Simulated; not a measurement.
# CHN (singlet): correlated methods under varied settings at distance N1–H3 = 0.807 Å

What do other methods and options give for CHN (singlet) at this geometry, and how long do they take?

Program: an electronic-structure code, Gaussian basis. Level of theory: the settings change from run to run. These are calculated values, not measurements.

22 further runs of the same task are left out: 1 for a mislabelled method, 12 that didn't finish, 9 set aside as unsound or not needed.

### 1 The geometry

The geometry derives from a PBE0/def2-TZVP stationary point (not a proven minimum). One bond is set to the value named and the two fragments are kept rigid.

3 atoms, charge 0, spin multiplicity 1.

Atoms are counted from 1 here; the program's logs count them from 0.

Bond lengths: N1–C2 1.163 Å, N1–H3 0.807 Å. Angles: C2–N1–H3 180.0°.

### 2 CCSDT(Q)/B on RHF/6-31G

The input, in.yaml:

```yaml
crystal:
  periodic: [false, false, false]
  atoms:
    - {symbol: N, position_ang: [0.000000, 0.000000, -0.118823]}
    - {symbol: C, position_ang: [0.000000, 0.000000, 1.044645]}
    - {symbol: H, position_ang: [0.000000, 0.000000, -0.925823]}
basis:
  gaussian: {orbitals: 6-31G}
magnetization: {spin_polarized: false}
correlation: {method: ccsdt_q_b, electrons: outside_noble_gas, diis_vectors: 4}
```

Started as:

```sh
> dft run in.yaml --threads 1 --pin off --events-out ev --progress --plain --max-ram 2393MiB
```

The program printed (excerpt; [...] marks lines left out):

```text
Functional definition: HF
  name "HF"
  cite "Fock, Z. Phys. 61, 126 (1930) doi:10.1007/BF01340294"
  parent pbe
[...]
452 factors; integrals over basis functions are off by at most 4.0e-8 eV
[...]
mean field -2524.34920106 eV, -92.7681220738 hartree, gradient 2.4e-6 eV, S^2 0.000000; 0 other end points of the search recorded, 0 dependent functions left out
2 core orbitals not correlated: weight in the atoms' cores, before any rotation towards them, 1.000 or more for the frozen orbitals, at most 0.000 for the correlated occupied ones
reference -2524.34920106 eV, -92.7681220738 hartree; 5, 5 occupied and 13, 13 virtual orbitals, 452 factors
second order -4.94765124 eV of doubles, -0.00000000 eV of singles
cycle   1  -4.86993453 eV  change    7.8e-2 eV  update   9.7e-2
[...]
cycle  14  -5.37322871 eV  change    5.5e-9 eV  update   1.8e-7
perturbative correction -0.01028541 eV, -0.0003779820 hartree
Total energy: -2529.73271519 eV, -92.9659625687 hartree
```

Run time: 0.87 s. Hardware: 1 thread of Arm Neoverse V1, shared host.

From the report: correlation -5.3835 eV; T1 0.016; largest double amplitude 0.09.

### 3 CCSD on RHF/6-31G

Edit in.yaml of step 2 so:

```diff
@@ -9,2 +9,3 @@
 magnetization: {spin_polarized: false}
-correlation: {method: ccsdt_q_b, electrons: outside_noble_gas, diis_vectors: 4}
+correlation: {method: ccsd, electrons: all}
+scf: {lower_state_search: light}
```

The command is unchanged.

The program printed (excerpt; [...] marks lines left out):

```text
Functional definition: HF
  name "HF"
  cite "Fock, Z. Phys. 61, 126 (1930) doi:10.1007/BF01340294"
  parent pbe
[...]
291 factors; integrals over basis functions are off by at most 1.9e-4 eV
[...]
mean field -2524.34906433 eV, -92.7681170488 hartree, gradient 2.4e-6 eV, S^2 0.000000; 0 other end points of the search recorded, 0 dependent functions left out
reference -2524.34906433 eV, -92.7681170488 hartree; 7, 7 occupied and 13, 13 virtual orbitals, 291 factors
second order -5.01407693 eV of doubles, -0.00000000 eV of singles
cycle   1  -4.92964401 eV  change    8.4e-2 eV  update   8.6e-2
[...]
cycle   8  -5.21432591 eV  change    7.3e-6 eV  update   1.2e-5
Total energy: -2529.56339024 eV, -92.9597399917 hartree
```

Wall time 0.24 s (1 thread of Arm Neoverse V1, shared host).

From the report: correlation -5.2143 eV; T1 0.016; largest double amplitude 0.09.

### 4 CISD/6-31G*

The input, in.yaml:

```yaml
crystal:
  periodic: [false, false, false]
  atoms:
    - {symbol: N, position_ang: [0.000000, 0.000000, -0.118823]}
    - {symbol: C, position_ang: [0.000000, 0.000000, 1.044645]}
    - {symbol: H, position_ang: [0.000000, 0.000000, -0.925823]}
basis:
  gaussian: {orbitals: "6-31G*"}
correlation: {active_space: {ras: {orbitals: [5, 0, 25], electrons: 10, max_holes: 2, max_particles: 2}, fixed_orbitals: true}}
```

Launched as before.

The program printed:

```text
Functional definition: HF
  name "HF"
  cite "Fock, Z. Phys. 61, 126 (1930) doi:10.1007/BF01340294"
  parent pbe
  exchange = exact_x
  correlation = 0
314 factors; integrals over basis functions are off by at most 4.7e-4 eV
mean field evaluation 1: about -2524.3489 eV, gradient 2.2e1 eV
mean field evaluation 2: about -2524.3509 eV, gradient 2.2e1 eV
mean field evaluation 4: about -2525.3530 eV, gradient 2.9e0 eV
mean field evaluation 8: about -2525.3738 eV, gradient 2.0e-5 eV
mean field -2525.37379725 eV, -92.8057752892 hartree, gradient 7.7e-7 eV, S^2 0.000000; 0 other end points of the search recorded, 0 dependent functions left out
reference -2525.37379725 eV, -92.8057752892 hartree; 7, 7 occupied and 25, 25 virtual orbitals, 314 factors
state -2532.43838671 eV, -93.0653941630 hartree
Total energy: -2532.43838671 eV, -93.0653941630 hartree
```

Wall time 0.84 s (1 thread of Arm Neoverse V1, shared host).

From the report: 6,152 determinants.

### 5 CCSDT/6-31G

The input, in.yaml:

```yaml
crystal:
  periodic: [false, false, false]
  atoms:
    - {symbol: N, position_ang: [0.000000, 0.000000, -0.118823]}
    - {symbol: C, position_ang: [0.000000, 0.000000, 1.044645]}
    - {symbol: H, position_ang: [0.000000, 0.000000, -0.925823]}
basis:
  gaussian: {orbitals: 6-31G}
magnetization: {spin_polarized: true, initial_magnetization: 0}
hamiltonian: {xc: {name: PBE0}}
correlation: {method: ccsdt, electrons: outside_noble_gas}
output: {forces: true}
```

The command is unchanged.

The program printed (excerpt; [...] marks lines left out):

```text
Functional definition: PBE0
  name "PBE0"
  cite "Adamo & Barone, J. Chem. Phys. 110, 6158 (1999) doi:10.1063/1.478522"
  cite "Perdew, Burke & Ernzerhof, Phys. Rev. Lett. 77, 3865 (1996) doi:10.1103/PhysRevLett.77.3865"
  parent pbe
[...]
452 factors; integrals over basis functions are off by at most 4.0e-8 eV
[...]
mean field -2536.11341859 eV, -93.2004490939 hartree, gradient 1.0e-6 eV, S^2 0.000000; 0 other end points of the search recorded, 0 dependent functions left out
2 core orbitals not correlated: weight in the atoms' cores, before any rotation towards them, 1.000 or more for the frozen orbitals, at most 0.000 for the correlated occupied ones
reference -2524.19103470 eV, -92.7623095671 hartree; 5, 5 occupied and 13, 13 virtual orbitals, 452 factors
second order -5.18251768 eV of doubles, -0.12745872 eV of singles
cycle   1  -4.97656569 eV  change    3.2e-1 eV  update   1.0e-1
[...]
cycle  12  -5.50727810 eV  change   -1.9e-7 eV  update   5.8e-7
[...]
Total energy: -2529.69831280 eV, -92.9646983042 hartree
Atom 0 at     0.000000     0.000000    -0.118823 Å, force     0.000000     0.000000    15.181960 eV/Å
Atom 1 at     0.000000     0.000000     1.044645 Å, force    -0.000000    -0.000000     3.675584 eV/Å
Atom 2 at     0.000000     0.000000    -0.925823 Å, force     0.000000    -0.000000   -18.857544 eV/Å
Dipole moment:    -0.000000    -0.000000    -0.574987 e Å
```

Wall time 4.3 s (1 thread of Arm Neoverse V1, shared host).

From the report: ⟨S²⟩ of the determinant 0.000 (pure singlet: 0.00); correlation -5.5073 eV; T1 0.007; largest double amplitude 0.09. The orbitals are Kohn-Sham ones, so correlation energy and T1 don't compare with those on Hartree-Fock orbitals.

### 6 BCCD/pcseg-2

The input, in.yaml:

```yaml
crystal:
  periodic: [false, false, false]
  atoms:
    - {symbol: N, position_ang: [0.000000, 0.000000, -0.118823]}
    - {symbol: C, position_ang: [0.000000, 0.000000, 1.044645]}
    - {symbol: H, position_ang: [0.000000, 0.000000, -0.925823]}
basis:
  gaussian: {orbitals: pcseg-2}
magnetization: {spin_polarized: false}
hamiltonian: {xc: {name: PBE0}, pseudopotentials: {relativity: none}}
correlation: {method: bccd, electrons: outside_noble_gas}
scf: {omitted_lower_state_checks: [cluster_reference]}
```

The command is unchanged.

The program printed (excerpt; [...] marks lines left out):

```text
Functional definition: PBE0
  name "PBE0"
  cite "Adamo & Barone, J. Chem. Phys. 110, 6158 (1999) doi:10.1063/1.478522"
  cite "Perdew, Burke & Ernzerhof, Phys. Rev. Lett. 77, 3865 (1996) doi:10.1103/PhysRevLett.77.3865"
  parent pbe
[...]
440 factors; integrals over basis functions are off by at most 8.7e-4 eV
[...]
mean field -2538.06355896 eV, -93.2721154306 hartree, gradient 3.3e-6 eV, S^2 0.000000; 0 other end points of the search recorded, 0 dependent functions left out
2 core orbitals not correlated: weight in the atoms' cores, before any rotation towards them, 1.000 or more for the frozen orbitals, at most 0.000 for the correlated occupied ones
reference -2526.21322400 eV, -92.8366236534 hartree; 5, 5 occupied and 67, 67 virtual orbitals, 440 factors
second order -9.09239581 eV of doubles, -0.16937591 eV of singles
cycle   1  -8.87700870 eV  change    3.8e-1 eV  update   8.8e-2
[...]
cycle   9  -9.22596579 eV  change    2.0e-7 eV  update   6.7e-6
Total energy: -2535.43918979 eV, -93.1756716424 hartree
Checks for a lower state left out: cluster_reference
```

It took 1.9 s on 1 thread of Arm Neoverse V1, shared host.

From the report: correlation -9.2260 eV; largest double amplitude 0.06.

### 7 MP2 on RHF/6-31G

The input, in.yaml:

```yaml
crystal:
  periodic: [false, false, false]
  atoms:
    - {symbol: N, position_ang: [0.000000, 0.000000, -0.118823]}
    - {symbol: C, position_ang: [0.000000, 0.000000, 1.044645]}
    - {symbol: H, position_ang: [0.000000, 0.000000, -0.925823]}
basis:
  gaussian: {orbitals: 6-31G}
magnetization: {spin_polarized: false}
correlation: {method: mp2, electrons: outside_noble_gas}
scf: {lower_state_search: light}
```

Launched as before.

The program printed:

```text
Functional definition: HF
  name "HF"
  cite "Fock, Z. Phys. 61, 126 (1930) doi:10.1007/BF01340294"
  parent pbe
  exchange = exact_x
  correlation = 0
291 factors; integrals over basis functions are off by at most 1.9e-4 eV
mean field evaluation 1: about -2523.3927 eV, gradient 2.1e1 eV
mean field evaluation 2: about -2523.4021 eV, gradient 2.1e1 eV
mean field evaluation 4: about -2524.3313 eV, gradient 2.5e0 eV
mean field evaluation 8: about -2524.3491 eV, gradient 1.0e-2 eV
mean field -2524.34906433 eV, -92.7681170488 hartree, gradient 2.4e-6 eV, S^2 0.000000; 0 other end points of the search recorded, 0 dependent functions left out
2 core orbitals not correlated: weight in the atoms' cores, before any rotation towards them, 1.000 or more for the frozen orbitals, at most 0.000 for the correlated occupied ones
reference -2524.34906433 eV, -92.7681170488 hartree; 5, 5 occupied and 13, 13 virtual orbitals, 291 factors
second order -4.94761705 eV of doubles, -0.00000000 eV of singles
Total energy: -2529.29668138 eV, -92.9499386218 hartree
```

It took 0.15 s on 1 thread of Arm Neoverse V1, shared host.

### 8 CCSDT(Q)/B/6-31G

Edit in.yaml of step 7 so:

```diff
@@ -7,5 +7,7 @@
 basis:
-  gaussian: {orbitals: 6-31G}
+  gaussian: {orbitals: 6-31G, point_charges: [{charge: 0.50, position_ang: [3.162, -0.472, 0.271]}]}
 magnetization: {spin_polarized: false}
-correlation: {method: mp2, electrons: outside_noble_gas}
+hamiltonian: {xc: {name: B3LYP}}
+correlation: {method: ccsdt_q_b, electrons: outside_noble_gas}
 scf: {lower_state_search: light}
+output: {forces: true}
```

Same command.

The program printed (excerpt; [...] marks lines left out):

```text
Functional definition: B3LYP
  name "B3LYP"
  cite "Stephens, Devlin, Chabalowski & Frisch, J. Phys. Chem. 98, 11623 (1994) doi:10.1021/j100096a001"
  cite "Becke, Phys. Rev. A 38, 3098 (1988) doi:10.1103/PhysRevA.38.3098"
  cite "Lee, Yang & Parr, Phys. Rev. B 37, 785 (1988) doi:10.1103/PhysRevB.37.785"
  cite "Vosko, Wilk & Nusair, Can. J. Phys. 58, 1200 (1980) doi:10.1139/p80-159"
[...]
452 factors; integrals over basis functions are off by at most 4.0e-8 eV
[...]
mean field -2539.28175093 eV, -93.3168831598 hartree, gradient 1.8e-6 eV, S^2 0.000000; 0 other end points of the search recorded, 0 dependent functions left out
2 core orbitals not correlated: weight in the atoms' cores, before any rotation towards them, 1.000 or more for the frozen orbitals, at most 0.000 for the correlated occupied ones
reference -2524.18338883 eV, -92.7620285865 hartree; 5, 5 occupied and 13, 13 virtual orbitals, 452 factors
second order -5.19175442 eV of doubles, -0.15626704 eV of singles
cycle   1  -4.99622314 eV  change    3.4e-1 eV  update   1.0e-1
[...]
cycle  13  -5.52865454 eV  change    5.0e-8 eV  update   3.6e-7
perturbative correction -0.01644412 eV, -0.0006043101 hartree
[...]
Total energy: -2529.72848748 eV, -92.9658072035 hartree
Atom 0 at     0.000000     0.000000    -0.118823 Å, force     0.303969    -0.045374    15.074225 eV/Å
Atom 1 at     0.000000     0.000000     1.044645 Å, force     0.029926    -0.004467     3.790943 eV/Å
Atom 2 at     0.000000     0.000000    -0.925823 Å, force    -0.309709     0.046231   -18.952241 eV/Å
Dipole moment:    -0.054883     0.008193    -0.568968 e Å
```

It took 4.7 s on 1 thread of Arm Neoverse V1, shared host.

From the report: correlation -5.5451 eV; T1 0.008; largest double amplitude 0.09. The orbitals are Kohn-Sham ones, so correlation energy and T1 don't compare with those on Hartree-Fock orbitals.

### 9 BCCD on UHF/6-31G

The input, in.yaml:

```yaml
crystal:
  periodic: [false, false, false]
  atoms:
    - {symbol: N, position_ang: [0.000000, 0.000000, -0.118823]}
    - {symbol: C, position_ang: [0.000000, 0.000000, 1.044645]}
    - {symbol: H, position_ang: [0.000000, 0.000000, -0.925823]}
basis:
  gaussian: {orbitals: 6-31G, point_charges: [{charge: -1.00, position_ang: [3.776, 0.804, 0.122]}]}
magnetization: {spin_polarized: true, initial_magnetization: 0}
correlation: {method: bccd, electrons: outside_noble_gas}
output: {forces: true}
```

Same command.

The program printed (excerpt; [...] marks lines left out):

```text
Functional definition: HF
  name "HF"
  cite "Fock, Z. Phys. 61, 126 (1930) doi:10.1007/BF01340294"
  parent pbe
[...]
291 factors; integrals over basis functions are off by at most 1.9e-4 eV
[...]
mean field -2524.38842461 eV, -92.7695635125 hartree, gradient 1.5e-6 eV, S^2 0.000000; 0 other end points of the search recorded, 0 dependent functions left out
2 core orbitals not correlated: weight in the atoms' cores, before any rotation towards them, 1.000 or more for the frozen orbitals, at most 0.000 for the correlated occupied ones
reference -2524.38842461 eV, -92.7695635125 hartree; 5, 5 occupied and 13, 13 virtual orbitals, 291 factors
second order -4.96325582 eV of doubles, -0.00000000 eV of singles
cycle   1  -4.86244416 eV  change    1.0e-1 eV  update   8.7e-2
[...]
cycle  11  -5.14017377 eV  change   -2.7e-7 eV  update   5.4e-7
[...]
Total energy: -2529.52859838 eV, -92.9584614143 hartree
Atom 0 at     0.000000     0.000000    -0.118823 Å, force    -0.401629    -0.085516    15.950459 eV/Å
Atom 1 at     0.000000     0.000000     1.044645 Å, force    -0.004352    -0.000927     2.889495 eV/Å
Atom 2 at     0.000000     0.000000    -0.925823 Å, force     0.449243     0.095654   -18.739843 eV/Å
Dipole moment:     0.073355     0.015619    -0.590435 e Å
```

Wall time 0.54 s (1 thread of Arm Neoverse V1, shared host).

From the report: ⟨S²⟩ of the determinant 0.000 (pure singlet: 0.00); correlation -5.1402 eV; largest double amplitude 0.09.

### 10 MRCISD+Q(6,7)/6-31G

The input, in.yaml:

```yaml
crystal:
  periodic: [false, false, false]
  atoms:
    - {symbol: N, position_ang: [0.000000, 0.000000, -0.118823]}
    - {symbol: C, position_ang: [0.000000, 0.000000, 1.044645]}
    - {symbol: H, position_ang: [0.000000, 0.000000, -0.925823]}
basis:
  gaussian: {orbitals: 6-31G}
correlation: {method: fic_mrcisd_q, electrons: outside_noble_gas, active_space: {window: {electrons: 6, orbitals: 7}}}
accuracy: high
scf: {lower_state_search: full}
```

The command is unchanged.

The program printed (excerpt; [...] marks lines left out):

```text
Functional definition: HF
  name "HF"
  cite "Fock, Z. Phys. 61, 126 (1930) doi:10.1007/BF01340294"
  parent pbe
[...]
461 factors; integrals over basis functions are off by at most 2.6e-9 eV
[...]
mean field -2524.34920108 eV, -92.7681220744 hartree, gradient 1.4e-8 eV, S^2 0.000000; 0 other end points of the search recorded, 0 dependent functions left out
reference -2524.34920108 eV, -92.7681220744 hartree; 7, 7 occupied and 13, 13 virtual orbitals, 461 factors
state -2527.32049311 eV, -92.8773150426 hartree
contracted CI cycle   1: correlation 0.00000000 eV, 0.0000000000 hartree, residual 1.28e1 eV
contracted CI cycle   2: correlation -2.13991887 eV, -0.0786405679 hartree, residual 2.88e0 eV
contracted CI cycle   3: correlation -2.28605112 eV, -0.0840108292 hartree, residual 1.12e0 eV
contracted CI cycle   4: correlation -2.30783672 eV, -0.0848114353 hartree, residual 4.97e-1 eV
contracted CI cycle   5: correlation -2.31150247 eV, -0.0849461491 hartree, residual 1.83e-1 eV
contracted CI cycle   6: correlation -2.31193667 eV, -0.0849621054 hartree, residual 5.62e-2 eV
contracted CI cycle   7: correlation -2.31197790 eV, -0.0849636209 hartree, residual 1.76e-2 eV
contracted CI cycle   8: correlation -2.31198253 eV, -0.0849637910 hartree, residual 6.42e-3 eV
contracted CI cycle   9: correlation -2.31198314 eV, -0.0849638134 hartree, residual 2.39e-3 eV
contracted CI cycle  10: correlation -2.31198322 eV, -0.0849638164 hartree, residual 8.89e-4 eV
contracted CI cycle  11: correlation -2.31198324 eV, -0.0849638168 hartree, residual 3.28e-4 eV
contracted CI cycle  12: correlation -2.31198324 eV, -0.0849638169 hartree, residual 1.14e-4 eV
contracted CI cycle  13: correlation -2.31198324 eV, -0.0849638169 hartree, residual 3.72e-5 eV
state -2527.32049311 eV, -92.8773150426 hartree; corrected -2529.72704095 eV, -92.9657540445 hartree
Total energy: -2529.72704095 eV, -92.9657540445 hartree
```

Wall time 7 s (1 thread of Arm Neoverse V1, shared host).

From the report: 625 determinants; active occupations 1.98, 1.95, 1.95, 0.05, 0.05, 0.02, 0.00.

### 11 The runs in one table

Where basis and cores are those of an earlier FCI/6-31G run (-2529.7355 eV), and the state is the same kind, the miss against it is given.

| level | correlated | functions | energy (eV) | from FCI (meV) | time |
| --- | --- | --- | --- | --- | --- |
| CCSDT(Q)/B on RHF/6-31G | outside noble gas | 20 | -2529.7327 | 2.8 | 0.87 s |
| CCSD on RHF/6-31G | all | 20 | -2529.5634 |  | 0.24 s |
| CISD/6-31G* | outside noble gas | 32 | -2532.4384 |  | 0.84 s |
| CCSDT/6-31G (on PBE0 orbitals) | outside noble gas | 20 | -2529.6983 | 37.2 | 4.3 s |
| BCCD/pcseg-2 (on PBE0 orbitals) | outside noble gas | 74 | -2535.4392 |  | 1.9 s |
| MP2 on RHF/6-31G | outside noble gas | 20 | -2529.2967 | 438.8 | 0.15 s |
| CCSDT(Q)/B/6-31G (beside a point charge, on B3LYP orbitals) | outside noble gas | 20 | -2529.7285 |  | 4.7 s |
| BCCD on UHF/6-31G (beside a point charge) | outside noble gas | 20 | -2529.5286 |  | 0.54 s |
| MRCISD+Q(6,7)/6-31G | outside noble gas | 20 | -2529.7270 | 8.4 | 7 s |

### 12 Results

| quantity | value |
| --- | --- |
| runs | 9 |
| quickest | MP2 on RHF/6-31G, 0.15 s |
| slowest | MRCISD+Q(6,7)/6-31G, 7 s |

In words: Total energies in different bases, with other cores or another treatment of relativity can't be set against each other. MRCISD+Q(6,7)/6-31G took 47 times as long as MP2 on RHF/6-31G; the jobs differ in more than the method. Among the correlated runs with a miss given, it spans +3 to +439 meV. Cores frozen from Kohn-Sham orbitals shift the total energy.
